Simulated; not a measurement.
# CHAl (triplet): from Hartree-Fock to the top rungs at distance Al1–H3 = 1.601 Å, 6-31G, part 2 of 2

Gaussian basis; 6-31G, core rule «outside noble gas», up to 6 orbitals frozen. Earlier steps stand in the parts before.

## Step 11: CCSDTQ on UHF

File in.yaml:

```yaml
crystal:
  periodic: [false, false, false]
  atoms:
    - {symbol: Al, position_ang: [0.000000, 0.000000, 0.105100]}
    - {symbol: C, position_ang: [0.000000, 0.000000, -1.811100]}
    - {symbol: H, position_ang: [0.000000, 0.000000, 1.706000]}
basis:
  gaussian: {orbitals: 6-31G}
magnetization: {spin_polarized: true, initial_magnetization: 2}
correlation: {method: ccsdtq, electrons: outside_noble_gas}
```

On the command line:

```sh
dft run in.yaml --threads 1 --pin off --events-out ev --progress --plain --max-ram 2393MiB
```

The log of the run (excerpt; [...] marks lines left out):

```text
Functional definition: HF
  name "HF"
  cite "Fock, Z. Phys. 61, 126 (1930) doi:10.1007/BF01340294"
  parent pbe
[...]
501 factors; integrals over basis functions are off by at most 1.2e-7 eV
[...]
mean field -7622.67789807 eV, -280.1282459175 hartree, gradient 3.8e-6 eV, S^2 2.739165; 20 other end points of the search recorded, 0 dependent functions left out
determinant -7622.67789807 eV, -280.1282459175 hartree, with singles and doubles -7625.24563189 eV, -280.2226083947 hartree
determinant -7622.42501689 eV, -280.1189527053 hartree, with singles and doubles -7625.56494573 eV, -280.2343429621 hartree
determinant -7622.41980840 eV, -280.1187612969 hartree, with singles and doubles -7625.54921191 eV, -280.2337647546 hartree
determinant -7620.37194573 eV, -280.0435037321 hartree, with singles and doubles -7622.70131865 eV, -280.1291066080 hartree
[...]
determinant -7619.24050417 eV, -280.0019240217 hartree, with singles and doubles -7622.64401352 eV, -280.1270006830 hartree
determinant -7622.67789807 eV, -280.1282459175 hartree, with singles and doubles -7625.29555078 eV, -280.2244428802 hartree
determinant -7622.42501689 eV, -280.1189527053 hartree, with singles and doubles -7625.57269613 eV, -280.2346277840 hartree
determinant -7622.41980840 eV, -280.1187612969 hartree, with singles and doubles -7625.57284732 eV, -280.2346333401 hartree
6 core orbitals not correlated: weight in the atoms' cores, before any rotation towards them, 1.000 or more for the frozen orbitals, at most 0.000 for the correlated occupied ones
reference -7622.42501689 eV, -280.1189527053 hartree; 5, 3 occupied and 13, 15 virtual orbitals, 501 factors
second order -2.35759638 eV of doubles, -0.00000000 eV of singles
cycle   1  -2.71182714 eV  change   -3.5e-1 eV  update   1.1e-1
[...]
cycle  24  -3.36224936 eV  change    5.4e-9 eV  update   7.8e-7
Total energy: -7625.78726625 eV, -280.2425130903 hartree
```

Run time: 28 s. Hardware: 1 thread of Arm Neoverse V1, shared host.

From the report: ⟨S²⟩ of the determinant 2.111 (pure triplet: 2.00); correlation -3.3622 eV; T1 0.065; largest double amplitude 0.10.

## Step 12: CASSCF and MRCISD+Q, 4 electrons in 4 orbitals

Changes to in.yaml since step 11:

```diff
@@ -8,3 +8,3 @@
   gaussian: {orbitals: 6-31G}
-magnetization: {spin_polarized: true, initial_magnetization: 2}
-correlation: {method: ccsdtq, electrons: outside_noble_gas}
+magnetization: {spin_polarized: false, initial_magnetization: 2}
+correlation: {method: fic_mrcisd_q, electrons: outside_noble_gas, active_space: {window: {electrons: 4, orbitals: 4}}}
```

The command is unchanged.

The log of the run (excerpt; [...] marks lines left out):

```text
Functional definition: HF
  name "HF"
  cite "Fock, Z. Phys. 61, 126 (1930) doi:10.1007/BF01340294"
  parent pbe
[...]
297 factors; integrals over basis functions are off by at most 1.3e-4 eV
[...]
mean field -7622.36272449 eV, -280.1166635021 hartree, gradient 4.2e-6 eV, S^2 2.000000; 7 other end points of the search recorded, 0 dependent functions left out
reference -7622.36272449 eV, -280.1166635021 hartree; 11, 9 occupied and 13, 15 virtual orbitals, 297 factors
state -7622.95885787 eV, -280.1385709995 hartree
contracted CI cycle   1: correlation 0.00000000 eV, 0.0000000000 hartree, residual 9.83e0 eV
contracted CI cycle   2: correlation -2.20168817 eV, -0.0809105479 hartree, residual 2.34e0 eV
contracted CI cycle   3: correlation -2.36579763 eV, -0.0869414595 hartree, residual 8.60e-1 eV
contracted CI cycle   4: correlation -2.38969090 eV, -0.0878195206 hartree, residual 3.17e-1 eV
contracted CI cycle   5: correlation -2.39271025 eV, -0.0879304798 hartree, residual 1.27e-1 eV
contracted CI cycle   6: correlation -2.39314783 eV, -0.0879465605 hartree, residual 6.09e-2 eV
contracted CI cycle   7: correlation -2.39325274 eV, -0.0879504161 hartree, residual 2.54e-2 eV
contracted CI cycle   8: correlation -2.39327298 eV, -0.0879511596 hartree, residual 1.02e-2 eV
contracted CI cycle   9: correlation -2.39327613 eV, -0.0879512755 hartree, residual 4.10e-3 eV
contracted CI cycle  10: correlation -2.39327663 eV, -0.0879512940 hartree, residual 1.67e-3 eV
contracted CI cycle  11: correlation -2.39327673 eV, -0.0879512976 hartree, residual 7.98e-4 eV
state -7622.95885787 eV, -280.1385709995 hartree; corrected -7625.58597645 eV, -280.2351158265 hartree
Total energy: -7625.58597645 eV, -280.2351158265 hartree
```

Run time: 0.99 s. Hardware: 1 thread of Arm Neoverse V1, shared host.

From the report: 36 determinants; active occupations 1.83, 1.00, 1.00, 0.17.

## Step 13: CASSCF and NEVPT2, 4 electrons in 4 orbitals

Changes to in.yaml since step 12:

```diff
@@ -9,2 +9,2 @@
 magnetization: {spin_polarized: false, initial_magnetization: 2}
-correlation: {method: fic_mrcisd_q, electrons: outside_noble_gas, active_space: {window: {electrons: 4, orbitals: 4}}}
+correlation: {method: sc_nevpt2, electrons: outside_noble_gas, active_space: {window: {electrons: 4, orbitals: 4}}}
```

The command is unchanged.

The log of the run:

```text
Functional definition: HF
  name "HF"
  cite "Fock, Z. Phys. 61, 126 (1930) doi:10.1007/BF01340294"
  parent pbe
  exchange = exact_x
  correlation = 0
297 factors; integrals over basis functions are off by at most 1.3e-4 eV
mean field evaluation 1: about -7621.8218 eV, gradient 1.1e1 eV
mean field evaluation 2: about -7621.8236 eV, gradient 1.1e1 eV
mean field evaluation 4: about -7622.3100 eV, gradient 3.5e0 eV
mean field evaluation 8: about -7622.3624 eV, gradient 1.2e-1 eV
mean field evaluation 16: about -7621.5979 eV, gradient 2.5e-1 eV
mean field evaluation 32: about -7622.3626 eV, gradient 9.1e-2 eV
mean field -7622.36272449 eV, -280.1166635021 hartree, gradient 4.2e-6 eV, S^2 2.000000; 7 other end points of the search recorded, 0 dependent functions left out
reference -7622.36272449 eV, -280.1166635021 hartree; 11, 9 occupied and 13, 15 virtual orbitals, 297 factors
state -7622.95885787 eV, -280.1385709995 hartree
state -7622.95885787 eV, -280.1385709995 hartree; corrected -7624.77298039 eV, -280.2052387727 hartree
Total energy: -7624.77298039 eV, -280.2052387727 hartree
```

Run time: 0.87 s. Hardware: 1 thread of Arm Neoverse V1, shared host.

From the report: 36 determinants; active occupations 1.83, 1.00, 1.00, 0.17.

## Step 14: CASSCF and MRCISD+Q, 8 electrons in 9 orbitals

Changes to in.yaml since step 13:

```diff
@@ -9,2 +9,2 @@
 magnetization: {spin_polarized: false, initial_magnetization: 2}
-correlation: {method: sc_nevpt2, electrons: outside_noble_gas, active_space: {window: {electrons: 4, orbitals: 4}}}
+correlation: {method: fic_mrcisd_q, electrons: outside_noble_gas, active_space: {window: {electrons: 8, orbitals: 9}, shells: [{species: Al, l: s, shell: 3}, {species: Al, l: p, shell: 3}, {species: C, l: s, shell: 2}, {species: C, l: p, shell: 2}, {species: H, l: s, shell: 1}]}}
```

The command is unchanged.

The log of the run (excerpt; [...] marks lines left out):

```text
Functional definition: HF
  name "HF"
  cite "Fock, Z. Phys. 61, 126 (1930) doi:10.1007/BF01340294"
  parent pbe
[...]
501 factors; integrals over basis functions are off by at most 1.2e-7 eV
[...]
mean field -7622.36282752 eV, -280.1166672883 hartree, gradient 4.4e-6 eV, S^2 2.000000; 7 other end points of the search recorded, 0 dependent functions left out
reference -7622.36282752 eV, -280.1166672883 hartree; 11, 9 occupied and 13, 15 virtual orbitals, 501 factors
state -7624.82101005 eV, -280.2070038302 hartree
contracted CI cycle   1: correlation 0.00000000 eV, 0.0000000000 hartree, residual 6.78e0 eV
contracted CI cycle   2: correlation -0.88629889 eV, -0.0325708833 hartree, residual 1.53e0 eV
contracted CI cycle   3: correlation -0.92956789 eV, -0.0341609898 hartree, residual 3.56e-1 eV
contracted CI cycle   4: correlation -0.93208778 eV, -0.0342535940 hartree, residual 9.58e-2 eV
contracted CI cycle   5: correlation -0.93226538 eV, -0.0342601206 hartree, residual 2.58e-2 eV
contracted CI cycle   6: correlation -0.93227868 eV, -0.0342606096 hartree, residual 7.40e-3 eV
contracted CI cycle   7: correlation -0.93227978 eV, -0.0342606499 hartree, residual 1.95e-3 eV
contracted CI cycle   8: correlation -0.93227985 eV, -0.0342606526 hartree, residual 5.09e-4 eV
state -7624.82101005 eV, -280.2070038302 hartree; corrected -7625.77426215 eV, -280.2420351987 hartree
Total energy: -7625.77426215 eV, -280.2420351987 hartree
Checks for a lower state left out: starts, orbital_swaps
```

Run time: 4.1 s. Hardware: 1 thread of Arm Neoverse V1, shared host; peak memory 0.32 GiB.

From the report: 3,880 determinants; active occupations 1.97, 1.97, 1.91, 0.97, 0.97, 0.09, 0.05, 0.05, 0.02.

## Step 15: CASSCF and NEVPT4(SD), 8 electrons in 9 orbitals

File in.yaml:

```yaml
crystal:
  periodic: [false, false, false]
  atoms:
    - {symbol: Al, position_ang: [0.000000, 0.000000, 0.105100]}
    - {symbol: C, position_ang: [0.000000, 0.000000, -1.811100]}
    - {symbol: H, position_ang: [0.000000, 0.000000, 1.706000]}
basis:
  gaussian: {orbitals: 6-31G}
magnetization: {spin_polarized: false, initial_magnetization: 2}
correlation: {method: fic_nevpt4_sd, electrons: outside_noble_gas, active_space: {window: {electrons: 8, orbitals: 9}, shells: [{species: Al, l: s, shell: 3}, {species: Al, l: p, shell: 3}, {species: C, l: s, shell: 2}, {species: C, l: p, shell: 2}, {species: H, l: s, shell: 1}]}}
```

The command is unchanged.

The log of the run:

```text
Functional definition: HF
  name "HF"
  cite "Fock, Z. Phys. 61, 126 (1930) doi:10.1007/BF01340294"
  parent pbe
  exchange = exact_x
  correlation = 0
501 factors; integrals over basis functions are off by at most 1.2e-7 eV
mean field evaluation 1: about -7621.8215 eV, gradient 1.1e1 eV
mean field evaluation 2: about -7621.8236 eV, gradient 1.1e1 eV
mean field evaluation 4: about -7622.3101 eV, gradient 3.5e0 eV
mean field evaluation 8: about -7622.3625 eV, gradient 1.2e-1 eV
mean field evaluation 16: about -7621.5980 eV, gradient 2.6e-1 eV
mean field evaluation 32: about -7622.3627 eV, gradient 9.1e-2 eV
mean field -7622.36282752 eV, -280.1166672883 hartree, gradient 4.4e-6 eV, S^2 2.000000; 7 other end points of the search recorded, 0 dependent functions left out
reference -7622.36282752 eV, -280.1166672883 hartree; 11, 9 occupied and 13, 15 virtual orbitals, 501 factors
state -7624.82101005 eV, -280.2070038302 hartree
state -7624.82101005 eV, -280.2070038302 hartree; corrected -7625.74452290 eV, -280.2409423012 hartree
Total energy: -7625.74452290 eV, -280.2409423012 hartree
Checks for a lower state left out: starts, orbital_swaps
```

It took 3.9 s on 1 thread of Arm Neoverse V1, shared host; peak memory 0.32 GiB.

From the report: 3,880 determinants; active occupations 1.97, 1.97, 1.91, 0.97, 0.97, 0.09, 0.05, 0.05, 0.02.

## Step 16: CASSCF and NEVPT2, 8 electrons in 9 orbitals

File in.yaml:

```yaml
crystal:
  periodic: [false, false, false]
  atoms:
    - {symbol: Al, position_ang: [0.000000, 0.000000, 0.105100]}
    - {symbol: C, position_ang: [0.000000, 0.000000, -1.811100]}
    - {symbol: H, position_ang: [0.000000, 0.000000, 1.706000]}
basis:
  gaussian: {orbitals: 6-31G}
magnetization: {spin_polarized: false, initial_magnetization: 2}
correlation: {method: sc_nevpt2, electrons: outside_noble_gas, active_space: {window: {electrons: 8, orbitals: 9}, shells: [{species: Al, l: s, shell: 3}, {species: Al, l: p, shell: 3}, {species: C, l: s, shell: 2}, {species: C, l: p, shell: 2}, {species: H, l: s, shell: 1}]}}
```

Launched as before.

The log of the run:

```text
Functional definition: HF
  name "HF"
  cite "Fock, Z. Phys. 61, 126 (1930) doi:10.1007/BF01340294"
  parent pbe
  exchange = exact_x
  correlation = 0
501 factors; integrals over basis functions are off by at most 1.2e-7 eV
mean field evaluation 1: about -7621.8215 eV, gradient 1.1e1 eV
mean field evaluation 2: about -7621.8236 eV, gradient 1.1e1 eV
mean field evaluation 4: about -7622.3101 eV, gradient 3.5e0 eV
mean field evaluation 8: about -7622.3625 eV, gradient 1.2e-1 eV
mean field evaluation 16: about -7621.5980 eV, gradient 2.6e-1 eV
mean field evaluation 32: about -7622.3627 eV, gradient 9.1e-2 eV
mean field -7622.36282752 eV, -280.1166672883 hartree, gradient 4.4e-6 eV, S^2 2.000000; 7 other end points of the search recorded, 0 dependent functions left out
reference -7622.36282752 eV, -280.1166672883 hartree; 11, 9 occupied and 13, 15 virtual orbitals, 501 factors
state -7624.82101005 eV, -280.2070038302 hartree
state -7624.82101005 eV, -280.2070038302 hartree; corrected -7625.52371686 eV, -280.2328278288 hartree
Total energy: -7625.52371686 eV, -280.2328278288 hartree
Checks for a lower state left out: starts, orbital_swaps
```

It took 2.9 s on 1 thread of Arm Neoverse V1, shared host.

From the report: 3,880 determinants; active occupations 1.97, 1.97, 1.91, 0.97, 0.97, 0.09, 0.05, 0.05, 0.02.

## Step 17: Full CI

File in.yaml:

```yaml
crystal:
  periodic: [false, false, false]
  atoms:
    - {symbol: Al, position_ang: [0.000000, 0.000000, 0.105100]}
    - {symbol: C, position_ang: [0.000000, 0.000000, -1.811100]}
    - {symbol: H, position_ang: [0.000000, 0.000000, 1.706000]}
basis:
  gaussian: {orbitals: 6-31G}
magnetization: {spin_polarized: false, initial_magnetization: 2}
correlation: {method: fci, electrons: outside_noble_gas}
```

The command is unchanged.

The log of the run (excerpt; [...] marks lines left out):

```text
Functional definition: HF
  name "HF"
  cite "Fock, Z. Phys. 61, 126 (1930) doi:10.1007/BF01340294"
  parent pbe
[...]
501 factors; integrals over basis functions are off by at most 1.2e-7 eV
[...]
mean field -7622.36282752 eV, -280.1166672883 hartree, gradient 4.4e-6 eV, S^2 2.000000; 7 other end points of the search recorded, 0 dependent functions left out
[...]
determinant -7622.36282752 eV, -280.1166672883 hartree, with singles and doubles -7625.56721916 eV, -280.2344265089 hartree
determinant -7621.59965668 eV, -280.0886212773 hartree, with singles and doubles -7625.26258463 eV, -280.2232313964 hartree
determinant -7622.36282752 eV, -280.1166672883 hartree, with singles and doubles -7625.56871452 eV, -280.2344814625 hartree
determinant -7621.59965668 eV, -280.0886212773 hartree, with singles and doubles -7625.26670005 eV, -280.2233826353 hartree
unrestricted determinant -7622.67789807 eV, -280.1282459175 hartree, S^2 2.7392
6 core orbitals not correlated: weight in the atoms' cores, before any rotation towards them, 1.000 or more for the frozen orbitals, at most 0.000 for the correlated occupied ones
reference -7622.36282752 eV, -280.1166672883 hartree; 5, 3 occupied and 13, 15 virtual orbitals, 501 factors
state -7625.78779170 eV, -280.2425324002 hartree
Total energy: -7625.78779170 eV, -280.2425324002 hartree
```

Run time: 18 s. Hardware: 1 thread of Arm Neoverse V1, shared host; peak memory 0.27 GiB.

From the report: 2,340,352 determinants, symmetry A2.

## Step 18: Natural occupations

Natural occupations of the FCI state about the gap (report; correlated orbitals 1 to 10): 1.964, 1.954, 1.885, 0.970, 0.970, 0.105, 0.051, 0.051, 0.019, 0.010. The count of effectively unpaired electrons, Σ n²(2 − n)², is 2.12; a single determinant of this spin has 2.

## Step 19: All levels against the top one

The yardstick is full CI for this spin, exact in this basis with these frozen cores. Rows without a time come out of other runs: HF, MP2 and CCSD of CCSD(T), CCSDT of CCSDT(Q), CASSCF and MRCISD of the multireference runs.

Differences are taken before rounding.

| method | energy from the lowest RHF (kJ/mol) | from FCI (kJ/mol) | time |
| --- | --- | --- | --- |
| RHF | 0.0 | +330.5 |  |
| RMP2 | -245.2 | +85.3 |  |
| UMP2 | -233.5 | +97.0 |  |
| CISD | -294.4 | +36.1 | 0.72 s |
| RCCSD | -309.3 | +21.1 |  |
| UCCSD | -309.7 | +20.8 |  |
| RCCSD(T) | -324.1 | +6.4 | 1.4 s |
| UCCSD(T) | -323.8 | +6.6 | 2.1 s |
| BCCD(T) | -322.9 | +7.6 | 1.4 s |
| RCCSDT | -328.9 | +1.5 |  |
| UCCSDT | -329.2 | +1.3 |  |
| CISDTQ | -329.2 | +1.2 | 4.7 s |
| RCCSDT(Q) | -330.4 | +0.1 | 3.9 s |
| UCCSDT(Q) | -331.0 | -0.5 | 4.7 s |
| RCCSDTQ | -330.4 | +0.1 | 27 s |
| UCCSDTQ | -330.4 | +0.1 | 28 s |
| CASSCF pair | -57.5 | +273.0 |  |
| NEVPT2 pair | -232.6 | +97.9 | 0.87 s |
| MRCISD pair | -288.4 | +42.0 |  |
| MRCISD+Q pair | -311.0 | +19.5 | 0.99 s |
| CASSCF valence | -237.2 | +93.3 |  |
| NEVPT2 valence | -305.0 | +25.5 | 2.9 s |
| NEVPT4(SD) valence | -326.3 | +4.2 | 3.9 s |
| MRCISD valence | -327.1 | +3.3 |  |
| MRCISD+Q valence | -329.2 | +1.3 | 4.1 s |
| FCI | -330.5 | 0 | 18 s |

Among the levels timed on like hardware and quicker than the yardstick, those that no quicker one beats, quickest first: CISD (0.72 s, +36.1 kJ/mol); MRCISD+Q pair (0.99 s, +19.5 kJ/mol); BCCD(T) (1.4 s, +7.6 kJ/mol); RCCSD(T) (1.4 s, +6.4 kJ/mol); NEVPT4(SD) valence (3.9 s, +4.2 kJ/mol); RCCSDT(Q) (3.9 s, +0.1 kJ/mol).

Left out of the table: UHF (another determinant or state than the rows shown).

## Step 20: What came out

What follows sums up all 2 parts.

| quantity | value |
| --- | --- |
| FCI below the RHF energy | -3.4251 eV |
| RMP2 from FCI | +85.3 kJ/mol |
| UMP2 from FCI | +97.0 kJ/mol |
| RCCSD from FCI | +21.1 kJ/mol |
| RCCSD(T) from FCI | +6.4 kJ/mol |
| UCCSD(T) from FCI | +6.6 kJ/mol |
| RCCSDT(Q) from FCI | +0.1 kJ/mol |
| UCCSDT(Q) from FCI | -0.5 kJ/mol |
| NEVPT2 pair from FCI | +97.9 kJ/mol |
| MRCISD+Q pair from FCI | +19.5 kJ/mol |
| NEVPT2 valence from FCI | +25.5 kJ/mol |
| levels within 1 kcal/mol (43 meV) | RCCSDT, UCCSDT, CISDTQ, RCCSDT(Q), UCCSDT(Q), RCCSDTQ, UCCSDTQ, NEVPT4(SD) valence, MRCISD valence, MRCISD+Q valence |
| T1 diagnostic | 0.045 |
| effectively unpaired electrons | 2.12 |

RCCSD(T) lands +6.4 kJ/mol from the yardstick (1.9 % of the correlation energy). The occupations are near whole numbers, but T1 = 0.045 shows that the orbitals relax strongly. Of the multireference levels listed MRCISD+Q valence comes nearest in total energy (+1.3 kJ/mol), which doesn't show that its space is the better one. Coupled cluster took another determinant than the lowest Hartree-Fock one. These misses are within one basis, not against nature; the frozen cores of restricted and unrestricted runs differ, which can shift their rows.

For cost: RCCSDT(Q) gets within 0.1 kJ/mol in 3.9 s, where FCI took 18 s; the quickest level in the cost chart, CISD, takes 0.72 s and misses by 36.1 kJ/mol.
